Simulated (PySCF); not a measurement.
**doublet [C6H6]+: levels of theory compared**

Wanted: a comparison of 3 runs (UHF/STO-3G, UHF/3-21G, UB3LYP/6-31G*) of doublet [C6H6]+. The job is set up through a Python script.

The calculation is run with PySCF 2.14.0.

**Experimental background.**

Benzene is a planar hexagonal ring of six equivalent C–H units, held together by $\sigma$ bonds and a delocalised $\pi$ system of six electrons. In laser-induced electron diffraction on the vapour, the fitted C–C length falls from 152 to 143 pm and the C–H length grows from 113 to 126 pm as the momentum of the returning electron is raised from 1.9 to 2.1 a.u. [6]. These depend strongly on the momentum chosen and all exceed the usual 139 and 109 pm, so they are a poor test of a calculated geometry.

Removing the most weakly bound $\pi$ electron takes $9.242 \pm 0.01$ eV by photoionization mass spectrometry, the mean of three determinations [4]. Rydberg series in high-resolution absorption, quoted from earlier work, converge to $9.247 \pm 0.002$ eV [4]. The two agree within their uncertainties. For $\mathrm{C_6D_6}$ the corresponding values are $9.245 \pm 0.01$ and $9.251 \pm 0.002$ eV [4]. The small rise on deuteration in the Rydberg limits suggests that the cation has the lower zero-point energy, which would put the adiabatic energy between static minima slightly above the measured one. A second ionization threshold appears at 11.53 eV in $\mathrm{C_6H_6}$ and 11.59 eV in $\mathrm{C_6D_6}$, with a suggested assignment to an $a_{2u}$ $\pi$ electron [4]; it is now generally ascribed to the $e_{2g}$ $\sigma$ level.

The lowest $\pi\to\pi^*$ singlet, $^1B_{2u}$, is forbidden by symmetry and gains intensity through the ring mode $\nu_6$. Its $6_0^1$ band lies at 38636.47 cm$^{-1}$ for single molecules in helium nanodroplets at 0.38 K, read from the zero-phonon line [1]. In multiphoton ionization of trace vapour under ambient conditions the same band peaks at 259.00 nm, and the hot band $6_1^0$ at 266.80 nm [2]. None of these is the electronic origin or a vertical energy. One quantum of $\nu_1$ added to the $\nu_6$ level of this excited state measures 924.26 cm$^{-1}$ in the droplets, against a quoted gas-phase value of 923.538 cm$^{-1}$ [1].

The higher singlets were measured by vacuum-ultraviolet absorption in $\mathrm{CO_2}$ ice (1:100) deposited at 20 K. The $6_0^1$ band of $^1B_{1u}$ is at 5.99 eV, compared with 6.07 eV quoted for the gas, and its combination with $\nu_1$ is at 6.10 eV in the ice [3]. The intense $^1E_{1u}$ band peaks at 6.77 eV in the ice and at a quoted 6.97 eV in the gas [3]. For the free molecule the gas values are the ones to compare.

Infrared bands of benzene in porous amorphous water ice (1:70), deposited at 20 K, lie at 692 (broad), 1038 and 1479 cm$^{-1}$ [5]. The first, the out-of-plane C–H bend, is above its gas-phase position of roughly 670 cm$^{-1}$. Bands at 3016 and 3039 cm$^{-1}$ weaken as hydrogen atoms consume the benzene [5]; they fall in the C–H stretching region, where the ice itself absorbs strongly, and the lower one is unusually low for benzene.

Sources

[1] "UV spectra of benzene isotopomers and dimers in helium nanodroplets" (2004, arXiv:physics/0407122)
[2] "Sub-PPB Detection with Gas-Phase Multiphoton Electron Extraction Spectroscopy under Ambient Conditions" (2024, doi:10.3390/s24072040)
[3] "VUV spectroscopy of an electron irradiated benzene : carbon dioxide interstellar ice analogue" (2019, doi:10.1039/c9ra00462a)
[4] "Mass Spectrometric Study of Photoionization. I. Apparatus and Initial Observations on Acetylene, Acetylene-d2, Benzene, and Benzene-d6" (1964, doi:10.6028/jres.068A.040)
[5] "Penetration of Non-energetic Hydrogen Atoms into Amorphous Solid Water and their Reaction with Embedded Benzene and Naphthalene" (2022, arXiv:2205.15472)
[6] "Extracting conformational structure information of benzene molecules via laser-induced electron diffraction" (2016, doi:10.1063/1.4952602)

This is context; the session makes no direct comparison.

## (1) The molecule

[C6H6]+: 12 atoms, total charge +1, spin state doublet. As SMILES of the parent species, `c1ccccc1`. Geometry: relaxed at GFN2-xTB. That shape belongs to the parent species and isn't relaxed for this state.

Bond lengths: C1–C2 1.385 Å, C2–C3 1.384 Å, C3–C4 1.385 Å, C4–C5 1.385 Å, C1–C6 1.385 Å, C5–C6 1.384 Å, C1–H7 1.080 Å, C2–H8 1.081 Å, C3–H9 1.080 Å, C4–H10 1.080 Å, C5–H11 1.081 Å, C6–H12 1.081 Å. Some angles: C1–C2–C3 120.0°, C2–C1–C6 120.0°, C2–C3–C4 120.0°, C3–C4–C5 120.0°, C4–C5–C6 120.0°, C1–C6–C5 120.0°, C1–C2–H8 120.0°, C3–C2–H8 120.0°, C2–C1–H7 120.0°, C6–C1–H7 120.0°.

## (2) A single-point energy at UHF/STO-3G (run 1)

The input, calc.py:

```python
from pyscf import gto

mol = gto.M(
    atom='''
C       -0.868650      -0.985700       0.437030
C        0.373390      -0.843300       1.032660
C        1.241630       0.142700       0.595940
C        0.868200       0.986500      -0.436360
C       -0.373390       0.843640      -1.032450
C       -1.241630      -0.142400      -0.595820
H       -1.545530      -1.756030       0.777170
H        0.664350      -1.501890       1.838390
H        2.210940       0.253470       1.060310
H        1.545570       1.755880      -0.777620
H       -0.664250       1.501720      -1.838640
H       -2.210620      -0.254580      -1.060620
''',
    spin=1,
    verbose=4,
    basis='sto-3g',
    charge=1,
    max_memory=1860,
)

hf = mol.UHF()
hf.conv_tol = 1e-10
hf.kernel()
if not hf.converged:
    hf = hf.newton().run(hf.mo_coeff, hf.mo_occ)

etot = hf.e_tot
print('E(%s) = %.9f' % ('HF', etot))
```

Run with:

```sh
$ OMP_NUM_THREADS=1 python calc.py
```

Log:

```text
PySCF version 2.14.0

[... 46 lines left out ...]
WARN: beta  nocc = 20  HOMO -0.193178569798192 >= LUMO -0.193085668223988
[... 66 lines left out ...]
converged SCF energy = -227.650428222382  <S^2> = 0.91257208  2S+1 = 2.1564527
E(HF) = -227.650428222
```

It took 1.1 s on 1 thread of Intel Xeon Platinum 8488C (Sapphire Rapids), shared host; peak memory 0.12 GiB.

## (3) The energy at UHF/3-21G (run 2)

The input, job.py:

```python
from pyscf import gto, scf

mol = gto.M(
    atom='''
C   -0.868650  -0.985700   0.437030
C    0.373390  -0.843300   1.032660
C    1.241630   0.142700   0.595940
C    0.868200   0.986500  -0.436360
C   -0.373390   0.843640  -1.032450
C   -1.241630  -0.142400  -0.595820
H   -1.545530  -1.756030   0.777170
H    0.664350  -1.501890   1.838390
H    2.210940   0.253470   1.060310
H    1.545570   1.755880  -0.777620
H   -0.664250   1.501720  -1.838640
H   -2.210620  -0.254580  -1.060620
''',
    charge=1,
    basis='3-21g',
    verbose=3,
    spin=1,
    max_memory=1860,
)

mf = scf.UHF(mol)
mf.conv_tol = 1e-10
mf.kernel()
if not mf.converged:
    mf = mf.newton().run(mf.mo_coeff, mf.mo_occ)

e_final = mf.e_tot
print('E = %.10f Eh' % e_final)
```

Run with:

```sh
$ OMP_NUM_THREADS=1 python job.py
```

Log:

```text
converged SCF energy = -229.120023366909  <S^2> = 0.85828659  2S+1 = 2.1055038
E = -229.1200233669 Eh
```

It took 1.3 s on 1 thread of Intel Xeon Platinum 8488C (Sapphire Rapids), shared host; peak memory 0.12 GiB.

## (4) A single-point energy at UB3LYP/6-31G(d) (spherical functions) (run 3)

The input, calc.py:

```python
from pyscf import gto, dft

mol = gto.Mole()
mol.atom = [
    ('C', (-0.868650, -0.985700, 0.437030)),
    ('C', (0.373390, -0.843300, 1.032660)),
    ('C', (1.241630, 0.142700, 0.595940)),
    ('C', (0.868200, 0.986500, -0.436360)),
    ('C', (-0.373390, 0.843640, -1.032450)),
    ('C', (-1.241630, -0.142400, -0.595820)),
    ('H', (-1.545530, -1.756030, 0.777170)),
    ('H', (0.664350, -1.501890, 1.838390)),
    ('H', (2.210940, 0.253470, 1.060310)),
    ('H', (1.545570, 1.755880, -0.777620)),
    ('H', (-0.664250, 1.501720, -1.838640)),
    ('H', (-2.210620, -0.254580, -1.060620)),
]
mol.basis = '6-31g*'
mol.charge = 1
mol.max_memory = 1860
mol.verbose = 3
mol.spin = 1
mol.build()

ks = dft.UKS(mol)
ks.xc = 'b3lyp'
ks.grids.level = 5
ks.conv_tol = 1e-10
ks.kernel()
if not ks.converged:
    ks = ks.newton().run(ks.mo_coeff, ks.mo_occ)

e_final = ks.e_tot
print('Final energy', e_final)
```

Run with:

```sh
$ OMP_NUM_THREADS=1 python calc.py
```

Log:

```text
WARN: HOMO -0.304265831077389 >= LUMO -0.304265831077388

converged SCF energy = -231.909822477561  <S^2> = 0.76481754  2S+1 = 2.0147631
Final energy -231.90982247756145
```

Wall time 1.7 min (1 thread of Intel Xeon Platinum 8488C (Sapphire Rapids), shared host); peak memory 0.52 GiB.

## (5) The series

```csv
run,level,integration grid,energy (Eh),HOMO energy (eV),LUMO energy (eV),⟨S²⟩,wall time
1,UHF/STO-3G,–,-227.650428,-14.25,-5.39,0.913,1.1 s
2,UHF/3-21G,–,-229.120023,-15.22,-7.08,0.858,1.3 s
3,UB3LYP/6-31G* (spherical functions),5,-231.909822,-12.92,-11.38,0.765,1.7 min
```

## (6) What came out

| quantity | value |
| --- | --- |
| run 3: total energy | -231.90982 Eh |
| run 3: HOMO energy (highest over α and β) | -12.92 eV |
| run 3: LUMO energy (lowest over α and β) | -11.38 eV |
| run 3: ⟨S²⟩ | 0.765 |

**Reading.** In run 1 the basis is minimal, so the values are rough. Spin contamination of the reference: run 1 ⟨S²⟩ = 0.91, run 2 ⟨S²⟩ = 0.86. All runs together took 1.7 min, the longest 1.7 min.
